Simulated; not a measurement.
KBr (rock salt, Fm-3m) is relaxed with DFT-PBE with PAW potentials. What lattice parameters of the conventional cell result?

a = 6.706 Å.

Is it a metal or does it have a gap at this level?

A gap of 4.31 eV, direct.

Measured, for comparison: gap (eV) 7.40 [temperature not stated; as given in arXiv:cond-mat/9809176] against 4.31 (no spin–orbit coupling); a (Å) 6.541 [0 K or low temperature; as given in Klaus Doll, Hermann Stoll, Physical review. B, Condensed matter (1998), arXiv:cond-mat/9801031] against 6.706. The calculation is for a static lattice.

Symmetry was held in the PBE relaxation. Spin–orbit coupling is left out wherever it is not named.

Potentials: the later of the program's two PAW sets.
